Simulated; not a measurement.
# BH− (doublet): one geometry, many settings at distance B1–H2 = 1.005 Å

What do other methods and options give for BH− (doublet) at this geometry, and how long do they take?

Computed with an electronic-structure code, Gaussian basis. Level: the settings change from run to run.

17 further runs of the same task are left out: 14 that didn't finish, 3 set aside as unsound or not needed.

## (1) The system

The geometry derives from a PBE0/def2-TZVPD stationary point (not a proven minimum). One bond is set to the value named and the two fragments are kept rigid.

2 atoms, charge -1, spin multiplicity 2.

Atoms are counted from 1 here; the program's logs count them from 0.

Bond lengths: B1–H2 1.005 Å.

Coordinates:

| atom | x (Å) | y (Å) | z (Å) |
| --- | --- | --- | --- |
| B1 | 0.00000 | 0.00000 | 0.00000 |
| H2 | 0.00000 | 0.00000 | 1.00500 |

## (2) BCCD on ROHF/aug-cc-pVDZ

File in.yaml:

```yaml
crystal:
  periodic: [false, false, false]
  atoms:
    - {symbol: B, position_ang: [0.000000, 0.000000, 0.000000]}
    - {symbol: H, position_ang: [0.000000, 0.000000, 1.005000]}
basis:
  gaussian: {orbitals: aug-cc-pVDZ}
total_charge: -1
magnetization: {spin_polarized: false, initial_magnetization: 1}
correlation: {method: bccd, electrons: valence}
accuracy: high
scf: {lower_state_search: off}
```

Started as:

```
$ dft run in.yaml --threads 1 --pin off --events-out ev --progress --plain --max-ram 2393MiB
```

What it wrote:

```text
Functional definition: HF
  name "HF"
  cite "Fock, Z. Phys. 61, 126 (1930) doi:10.1007/BF01340294"
  parent pbe
  exchange = exact_x
  correlation = 0
these checks for a lower state are left out or cut short: stability, starts, cluster_reference, orbital_swaps, neighbouring_geometries, increment
527 factors; integrals over basis functions are off by at most 2.8e-9 eV
mean field evaluation 1: about -680.0737 eV, gradient 1.7e1 eV
mean field evaluation 2: about -680.0745 eV, gradient 1.7e1 eV
mean field evaluation 4: about -682.3277 eV, gradient 1.8e0 eV
mean field evaluation 8: about -682.3863 eV, gradient 1.6e-2 eV
mean field evaluation 16: about -682.3862 eV, gradient 2.5e-8 eV
mean field -682.38624127 eV, -25.0772318287 hartree, gradient 2.5e-8 eV, S^2 0.750000; 0 other end points of the search recorded, 0 dependent functions left out
1 core orbitals not correlated: weight in the atoms' cores, before any rotation towards them, 1.000 or more for the frozen orbitals, at most 0.000 for the correlated occupied ones
reference -682.38624127 eV, -25.0772318287 hartree; 3, 2 occupied and 28, 29 virtual orbitals, 527 factors
second order -2.09075872 eV of doubles, -0.03191839 eV of singles
cycle   1  -2.57223709 eV  change   -4.5e-1 eV  update   6.5e-2
cycle   2  -2.76001377 eV  change   -1.9e-1 eV  update   3.1e-2
cycle   3  -2.77632663 eV  change   -1.6e-2 eV  update   1.2e-2
cycle   4  -2.77809379 eV  change   -1.8e-3 eV  update   5.0e-3
cycle   5  -2.77771064 eV  change    3.8e-4 eV  update   2.8e-3
cycle   6  -2.77676735 eV  change    9.4e-4 eV  update   1.4e-3
cycle   7  -2.77686591 eV  change   -9.9e-5 eV  update   7.0e-4
cycle   8  -2.77653708 eV  change    3.3e-4 eV  update   3.4e-4
cycle   9  -2.77631801 eV  change    2.2e-4 eV  update   1.2e-4
cycle  10  -2.77634895 eV  change   -3.1e-5 eV  update   4.9e-5
cycle  11  -2.77635022 eV  change   -1.3e-6 eV  update   1.9e-5
cycle  12  -2.77635281 eV  change   -2.6e-6 eV  update   8.0e-6
cycle  13  -2.77634857 eV  change    4.2e-6 eV  update   4.7e-6
cycle  14  -2.77634769 eV  change    8.8e-7 eV  update   2.5e-6
cycle  15  -2.77634870 eV  change   -1.0e-6 eV  update   1.3e-6
cycle  16  -2.77634954 eV  change   -8.4e-7 eV  update   5.6e-7
cycle  17  -2.77634965 eV  change   -1.1e-7 eV  update   2.4e-7
cycle  18  -2.77634960 eV  change    5.2e-8 eV  update   1.2e-7
cycle  19  -2.77634958 eV  change    1.9e-8 eV  update   6.6e-8
cycle  20  -2.77634957 eV  change    1.3e-8 eV  update   3.4e-8
cycle  21  -2.77634959 eV  change   -2.6e-8 eV  update   2.8e-8
cycle  22  -2.77634954 eV  change    5.4e-8 eV  update   8.3e-8
cycle  23  -2.77634955 eV  change   -1.5e-8 eV  update   4.0e-8
cycle  24  -2.77634957 eV  change   -2.2e-8 eV  update   1.9e-8
cycle  25  -2.77634959 eV  change   -1.7e-8 eV  update   8.1e-9
cycle  26  -2.77634959 eV  change   -2.6e-9 eV  update   3.4e-9
cycle  27  -2.77634960 eV  change   -1.7e-9 eV  update   1.7e-9
cycle  28  -2.77634960 eV  change  -4.6e-10 eV  update  7.5e-10
cycle  29  -2.77634960 eV  change  -1.8e-10 eV  update  3.6e-10
Total energy: -685.16259087 eV, -25.1792607945 hartree
Checks for a lower state left out: stability, starts, cluster_reference, orbital_swaps, neighbouring_geometries, increment
```

It took 0.72 s on 1 thread of Arm Neoverse V2, shared host.

From the report: correlation -2.7763 eV; largest double amplitude 0.09.

## (3) NEVPT2(1,8)/def2-mTZVP

File in.yaml:

```yaml
crystal:
  periodic: [false, false, false]
  atoms:
    - {symbol: B, position_ang: [0.000000, 0.000000, 0.000000]}
    - {symbol: H, position_ang: [0.000000, 0.000000, 1.005000]}
basis:
  gaussian: {orbitals: def2-mTZVP, fitting: {mean_field: def2-universal-jkfit}}
total_charge: -1
magnetization: {spin_polarized: false, initial_magnetization: 1}
correlation: {method: sc_nevpt2, electrons: outside_noble_gas, active_space: {window: {electrons: 1, orbitals: 8}}}
scf: {lower_state_search: off}
```

The command is unchanged.

What it wrote:

```text
Functional definition: HF
  name "HF"
  cite "Fock, Z. Phys. 61, 126 (1930) doi:10.1007/BF01340294"
  parent pbe
  exchange = exact_x
  correlation = 0
these checks for a lower state are left out or cut short: stability, starts, cluster_reference, orbital_swaps, neighbouring_geometries, increment
93 factors; integrals over basis functions are off by at most 1.7e-1 eV
mean field evaluation 1: about -681.0216 eV, gradient 1.3e1 eV
mean field evaluation 2: about -682.1512 eV, gradient 4.5e0 eV
mean field evaluation 4: about -682.2903 eV, gradient 3.8e-1 eV
mean field evaluation 8: about -682.2932 eV, gradient 5.7e-7 eV
mean field -682.29317326 eV, -25.0738116423 hartree, gradient 5.7e-7 eV, S^2 0.750000; 0 other end points of the search recorded, 0 dependent functions left out
reference -682.29317326 eV, -25.0738116423 hartree; 4, 3 occupied and 18, 19 virtual orbitals, 93 factors
state -682.29317326 eV, -25.0738116423 hartree
state -682.29317326 eV, -25.0738116423 hartree; corrected -683.93704445 eV, -25.1342227942 hartree
WARN: 7 active orbitals are nearly empty or full. The corrections depend on them more than the energy does, and are more stable in an active space without them
Total energy: -683.93704445 eV, -25.1342227942 hartree
Checks for a lower state left out: stability, starts, cluster_reference, orbital_swaps, neighbouring_geometries, increment
```

Wall time 0.09 s (1 thread of Arm Neoverse V2, shared host).

From the report: 2 determinants; active occupations 1.00, 0.00, 0.00, 0.00, 0.00, 0.00, 0.00, 0.00. The report marks this result as in doubt.

## (4) HF/pcseg-2

File in.yaml:

```yaml
crystal:
  periodic: [false, false, false]
  atoms:
    - {symbol: B, position_ang: [0.000000, 0.000000, 0.000000]}
    - {symbol: H, position_ang: [0.000000, 0.000000, 1.005000]}
basis:
  gaussian: {orbitals: pcseg-2}
total_charge: -1
magnetization: {spin_polarized: false, initial_magnetization: 1}
hamiltonian: {xc: hf}
output: {forces: true, orbitals: {seedname: orbitals}}
```

Launched as before.

What it wrote:

```text
Functional definition: HF
  name "HF"
  cite "Fock, Z. Phys. 61, 126 (1930) doi:10.1007/BF01340294"
  parent pbe
  exchange = exact_x
  correlation = 0
283 factors; their error is unknown
mean field evaluation 1: about -680.9781 eV, gradient 1.3e1 eV
mean field evaluation 2: about -682.1991 eV, gradient 4.9e0 eV
mean field evaluation 4: about -682.3542 eV, gradient 3.7e-1 eV
mean field evaluation 8: about -682.3556 eV, gradient 1.8e-3 eV
mean field evaluation 16: about -680.0331 eV, gradient 7.7e0 eV
mean field -682.35556021 eV, -25.0761043204 hartree, gradient 1.7e-5 eV, S^2 0.750000; 0 other end points of the search recorded, 0 dependent functions left out
the calculation of the forces begins
reference -682.35556021 eV, -25.0761043204 hartree; 4, 3 occupied and 40, 41 virtual orbitals, 283 factors
Total energy: -682.35556021 eV, -25.0761043204 hartree
Atom 0 at     0.000000     0.000000     0.000000 Å, force    -0.000000    -0.000000    -8.246688 eV/Å
Atom 1 at     0.000000     0.000000     1.005000 Å, force     0.000000     0.000000     8.246688 eV/Å
Dipole moment:    -0.000000    -0.000000     0.717126 e Å
```

Wall time 0.12 s (1 thread of Arm Neoverse V2, shared host).

## (5) CCSDTQ on ROHF/STO-3G

File in.yaml:

```yaml
crystal:
  periodic: [false, false, false]
  atoms:
    - {symbol: B, position_ang: [0.000000, 0.000000, 0.000000]}
    - {symbol: H, position_ang: [0.000000, 0.000000, 1.005000]}
basis:
  gaussian: {orbitals: STO-3G}
total_charge: -1
magnetization: {spin_polarized: false, initial_magnetization: 1}
correlation: {method: ccsdtq, electrons: outside_noble_gas}
```

The command is unchanged.

What it wrote:

```text
Functional definition: HF
  name "HF"
  cite "Fock, Z. Phys. 61, 126 (1930) doi:10.1007/BF01340294"
  parent pbe
  exchange = exact_x
  correlation = 0
77 factors; integrals over basis functions are off by at most 1.2e-8 eV
mean field evaluation 1: about -665.5684 eV, gradient 5.2e0 eV
mean field evaluation 2: about -665.5729 eV, gradient 5.2e0 eV
mean field evaluation 4: about -665.6571 eV, gradient 7.7e-2 eV
mean field evaluation 8: about -665.6571 eV, gradient 3.3e-6 eV
mean field evaluation 16: about -665.6571 eV, gradient 3.3e-6 eV
mean field -665.65705900 eV, -24.4624457196 hartree, gradient 3.3e-6 eV, S^2 0.750000; 2 other end points of the search recorded, 0 dependent functions left out
mean field evaluation 32: about -665.6228 eV, gradient 2.6e0 eV
1 core orbitals not correlated: weight in the atoms' cores, before any rotation towards them, 1.000 or more for the frozen orbitals, at most 0.000 for the correlated occupied ones
reference -665.65705900 eV, -24.4624457196 hartree; 3, 2 occupied and 2, 3 virtual orbitals, 77 factors
second order -0.45608465 eV of doubles, -0.01687527 eV of singles
cycle   1  -0.67200005 eV  change   -2.0e-1 eV  update   5.2e-2
cycle   2  -0.88801951 eV  change   -2.2e-1 eV  update   3.1e-2
cycle   3  -0.89576446 eV  change   -7.7e-3 eV  update   7.3e-3
cycle   4  -0.90101850 eV  change   -5.3e-3 eV  update   2.7e-3
cycle   5  -0.89897297 eV  change    2.0e-3 eV  update   6.6e-4
cycle   6  -0.89993083 eV  change   -9.6e-4 eV  update   1.9e-4
cycle   7  -0.89956692 eV  change    3.6e-4 eV  update   8.2e-5
cycle   8  -0.89980062 eV  change   -2.3e-4 eV  update   3.7e-5
cycle   9  -0.89970325 eV  change    9.7e-5 eV  update   1.3e-5
cycle  10  -0.89972407 eV  change   -2.1e-5 eV  update   2.8e-6
cycle  11  -0.89971945 eV  change    4.6e-6 eV  update   9.4e-7
cycle  12  -0.89971933 eV  change    1.2e-7 eV  update   1.8e-7
Total energy: -666.55677833 eV, -24.4955097951 hartree
```

Wall time 3 s (1 thread of Arm Neoverse V2, shared host).

From the report: correlation -0.8997 eV; T1 0.009; largest double amplitude 0.19.

## (6) CCSDT(Q)/B on ROHF/def2-SVP

File in.yaml:

```yaml
crystal:
  periodic: [false, false, false]
  atoms:
    - {symbol: B, position_ang: [0.000000, 0.000000, 0.000000]}
    - {symbol: H, position_ang: [0.000000, 0.000000, 1.005000]}
basis:
  gaussian: {orbitals: def2-SVP}
total_charge: -1
magnetization: {spin_polarized: false, initial_magnetization: 1}
correlation: {method: ccsdt_q_b, electrons: all}
scf: {omitted_lower_state_checks: [cluster_reference]}
```

Launched as before.

What it wrote:

```text
Functional definition: HF
  name "HF"
  cite "Fock, Z. Phys. 61, 126 (1930) doi:10.1007/BF01340294"
  parent pbe
  exchange = exact_x
  correlation = 0
these checks for a lower state are left out or cut short: cluster_reference
308 factors; integrals over basis functions are off by at most 2.1e-7 eV
mean field evaluation 1: about -680.2930 eV, gradient 1.1e1 eV
mean field evaluation 2: about -680.2933 eV, gradient 1.1e1 eV
mean field evaluation 4: about -681.1286 eV, gradient 9.5e-1 eV
mean field evaluation 8: about -681.1378 eV, gradient 6.2e-4 eV
mean field evaluation 16: about -681.1378 eV, gradient 4.7e-6 eV
mean field -681.13783001 eV, -25.0313535609 hartree, gradient 3.2e-6 eV, S^2 0.750000; 2 other end points of the search recorded, 0 dependent functions left out
reference -681.13783001 eV, -25.0313535609 hartree; 4, 3 occupied and 15, 16 virtual orbitals, 308 factors
second order -1.87514578 eV of doubles, -0.04303129 eV of singles
cycle   1  -2.30873492 eV  change   -3.9e-1 eV  update   5.6e-2
cycle   2  -2.52608760 eV  change   -2.2e-1 eV  update   2.8e-2
cycle   3  -2.55147611 eV  change   -2.5e-2 eV  update   1.2e-2
cycle   4  -2.55497382 eV  change   -3.5e-3 eV  update   3.9e-3
cycle   5  -2.55377252 eV  change    1.2e-3 eV  update   1.7e-3
cycle   6  -2.55490238 eV  change   -1.1e-3 eV  update   6.3e-4
cycle   7  -2.55486017 eV  change    4.2e-5 eV  update   1.6e-4
cycle   8  -2.55474337 eV  change    1.2e-4 eV  update   4.8e-5
cycle   9  -2.55475693 eV  change   -1.4e-5 eV  update   1.4e-5
cycle  10  -2.55475870 eV  change   -1.8e-6 eV  update   5.6e-6
cycle  11  -2.55475759 eV  change    1.1e-6 eV  update   2.5e-6
cycle  12  -2.55475766 eV  change   -6.6e-8 eV  update   8.1e-7
perturbative correction -0.00139680 eV, -0.0000513313 hartree
Total energy: -683.69398446 eV, -25.1252905045 hartree
Checks for a lower state left out: cluster_reference
```

Wall time 1.4 s (1 thread of Arm Neoverse V2, shared host).

From the report: correlation -2.5562 eV; T1 0.014; largest double amplitude 0.15.

## (7) MRCISD+Q(5,3)/def2-SVP

in.yaml, as its differences from that of step 6:

```diff
@@ -9,3 +9,3 @@
 magnetization: {spin_polarized: false, initial_magnetization: 1}
-correlation: {method: ccsdt_q_b, electrons: all}
-scf: {omitted_lower_state_checks: [cluster_reference]}
+correlation: {method: fic_mrcisd_q, electrons: valence, active_space: {window: {electrons: 5, orbitals: 3}}}
+accuracy: high
```

Launched as before.

What it wrote:

```text
Functional definition: HF
  name "HF"
  cite "Fock, Z. Phys. 61, 126 (1930) doi:10.1007/BF01340294"
  parent pbe
  exchange = exact_x
  correlation = 0
342 factors; integrals over basis functions are off by at most 2.5e-9 eV
mean field evaluation 1: about -680.2930 eV, gradient 1.1e1 eV
mean field evaluation 2: about -680.2933 eV, gradient 1.1e1 eV
mean field evaluation 4: about -681.1286 eV, gradient 9.5e-1 eV
mean field evaluation 8: about -681.1378 eV, gradient 6.2e-4 eV
mean field evaluation 16: about -681.1378 eV, gradient 3.1e-3 eV
mean field -681.13783001 eV, -25.0313535612 hartree, gradient 1.6e-8 eV, S^2 0.750000; 2 other end points of the search recorded, 0 dependent functions left out
reference -681.13783001 eV, -25.0313535612 hartree; 4, 3 occupied and 15, 16 virtual orbitals, 342 factors
state -681.13783001 eV, -25.0313535612 hartree
contracted CI cycle   1: correlation 0.00000000 eV, 0.0000000000 hartree, residual 1.14e1 eV
contracted CI cycle   2: correlation -2.24553033 eV, -0.0825217174 hartree, residual 1.99e0 eV
contracted CI cycle   3: correlation -2.35291810 eV, -0.0864681452 hartree, residual 7.22e-1 eV
contracted CI cycle   4: correlation -2.37458516 eV, -0.0872643950 hartree, residual 3.53e-1 eV
contracted CI cycle   5: correlation -2.37874506 eV, -0.0874172685 hartree, residual 1.47e-1 eV
contracted CI cycle   6: correlation -2.37935419 eV, -0.0874396538 hartree, residual 5.37e-2 eV
contracted CI cycle   7: correlation -2.37943447 eV, -0.0874426040 hartree, residual 1.97e-2 eV
contracted CI cycle   8: correlation -2.37944304 eV, -0.0874429187 hartree, residual 5.78e-3 eV
contracted CI cycle   9: correlation -2.37944363 eV, -0.0874429404 hartree, residual 1.35e-3 eV
contracted CI cycle  10: correlation -2.37944366 eV, -0.0874429415 hartree, residual 2.91e-4 eV
contracted CI cycle  11: correlation -2.37944366 eV, -0.0874429416 hartree, residual 6.82e-5 eV
contracted CI cycle  12: correlation -2.37944366 eV, -0.0874429416 hartree, residual 1.68e-5 eV
contracted CI cycle  13: correlation -2.37944366 eV, -0.0874429416 hartree, residual 4.21e-6 eV
state -681.13783001 eV, -25.0313535612 hartree; corrected -683.67665417 eV, -25.1246536281 hartree
Total energy: -683.67665417 eV, -25.1246536281 hartree
```

Wall time 0.24 s (1 thread of Arm Neoverse V2, shared host).

From the report: 1 determinant; active occupations 2.00, 2.00, 1.00.

## (8) CCSDTQ on UHF/6-31G

File in.yaml:

```yaml
crystal:
  periodic: [false, false, false]
  atoms:
    - {symbol: B, position_ang: [0.000000, 0.000000, 0.000000]}
    - {symbol: H, position_ang: [0.000000, 0.000000, 1.005000]}
basis:
  gaussian: {orbitals: 6-31G, point_charges: [{charge: 1.00, position_ang: [3.044, -0.499, 0.282]}]}
total_charge: -1
magnetization: {spin_polarized: true, initial_magnetization: 1}
correlation: {method: ccsdtq, electrons: valence}
```

The command is unchanged.

What it wrote:

```text
Functional definition: HF
  name "HF"
  cite "Fock, Z. Phys. 61, 126 (1930) doi:10.1007/BF01340294"
  parent pbe
  exchange = exact_x
  correlation = 0
234 factors; integrals over basis functions are off by at most 7.5e-8 eV
mean field evaluation 1: about -684.9980 eV, gradient 7.6e0 eV
mean field evaluation 2: about -684.9965 eV, gradient 7.6e0 eV
mean field evaluation 4: about -685.6538 eV, gradient 7.0e-1 eV
mean field evaluation 8: about -685.6799 eV, gradient 2.0e-2 eV
mean field evaluation 16: about -685.6793 eV, gradient 6.1e-4 eV
mean field evaluation 32: about -685.6742 eV, gradient 2.3e-1 eV
mean field evaluation 64: about -685.4497 eV, gradient 2.2e-1 eV
mean field evaluation 96: about -685.4944 eV, gradient 3.3e-1 eV
mean field evaluation 128: about -685.3048 eV, gradient 9.8e-4 eV
mean field evaluation 160: about -684.2906 eV, gradient 9.1e-3 eV
mean field evaluation 192: about -684.2617 eV, gradient 2.6e-4 eV
mean field evaluation 224: about -682.8684 eV, gradient 7.0e0 eV
mean field evaluation 256: about -684.4078 eV, gradient 1.9e0 eV
mean field evaluation 288: about -684.3213 eV, gradient 9.0e-2 eV
mean field -685.78582785 eV, -25.2021643313 hartree, gradient 1.9e-6 eV, S^2 1.146378; 11 other end points of the search recorded, 0 dependent functions left out
determinant -685.78582785 eV, -25.2021643313 hartree, with singles and doubles -687.05669385 eV, -25.2488677954 hartree
determinant -685.45201756 eV, -25.1898970294 hartree, with singles and doubles -686.66921942 eV, -25.2346283726 hartree
determinant -685.30480098 eV, -25.1844869198 hartree, with singles and doubles -686.63174256 eV, -25.2332511235 hartree
determinant -684.29042112 eV, -25.1472091473 hartree, with singles and doubles -686.44802928 eV, -25.2264997848 hartree
determinant -684.26172728 eV, -25.1461546685 hartree, with singles and doubles -686.42784259 eV, -25.2257579377 hartree
determinant -683.90138772 eV, -25.1329124338 hartree, with singles and doubles -686.36699837 eV, -25.2235219540 hartree
determinant -685.78582785 eV, -25.2021643313 hartree, with singles and doubles -687.06476968 eV, -25.2491645764 hartree
determinant -685.45201756 eV, -25.1898970294 hartree, with singles and doubles -686.54119178 eV, -25.2299234437 hartree
determinant -685.30480098 eV, -25.1844869198 hartree, with singles and doubles -686.53780574 eV, -25.2297990087 hartree
determinant -685.67927696 eV, -25.1982486582 hartree, with singles and doubles -687.06558780 eV, -25.2491946420 hartree
determinant -685.67927696 eV, -25.1982486582 hartree, with singles and doubles -687.06737088 eV, -25.2492601687 hartree
1 core orbitals not correlated: weight in the atoms' cores, before any rotation towards them, 1.000 or more for the frozen orbitals, at most 0.000 for the correlated occupied ones
reference -685.67927696 eV, -25.1982486582 hartree; 3, 2 occupied and 7, 8 virtual orbitals, 234 factors
second order -0.95296962 eV of doubles, -0.00000000 eV of singles
cycle   1  -1.21739354 eV  change   -2.6e-1 eV  update   5.1e-2
cycle   2  -1.39620652 eV  change   -1.8e-1 eV  update   2.8e-2
cycle   3  -1.41336998 eV  change   -1.7e-2 eV  update   9.8e-3
cycle   4  -1.41562794 eV  change   -2.3e-3 eV  update   4.2e-3
cycle   5  -1.41528703 eV  change    3.4e-4 eV  update   1.9e-3
cycle   6  -1.41715652 eV  change   -1.9e-3 eV  update   1.0e-3
cycle   7  -1.41630947 eV  change    8.5e-4 eV  update   6.0e-4
cycle   8  -1.41662790 eV  change   -3.2e-4 eV  update   2.4e-4
cycle   9  -1.41677915 eV  change   -1.5e-4 eV  update   1.1e-4
cycle  10  -1.41670096 eV  change    7.8e-5 eV  update   5.6e-5
cycle  11  -1.41669675 eV  change    4.2e-6 eV  update   2.8e-5
cycle  12  -1.41671470 eV  change   -1.8e-5 eV  update   1.3e-5
cycle  13  -1.41671219 eV  change    2.5e-6 eV  update   4.1e-6
cycle  14  -1.41671099 eV  change    1.2e-6 eV  update   2.0e-6
cycle  15  -1.41671134 eV  change   -3.5e-7 eV  update   8.2e-7
cycle  16  -1.41671161 eV  change   -2.7e-7 eV  update   3.1e-7
Total energy: -687.09598857 eV, -25.2503118496 hartree
```

Run time: 1.4 s. Hardware: 1 thread of Arm Neoverse V2, shared host.

From the report: ⟨S²⟩ of the determinant 0.753 (pure doublet: 0.75); correlation -1.4167 eV; T1 0.011; largest double amplitude 0.15.

[end of part 1 of 2]
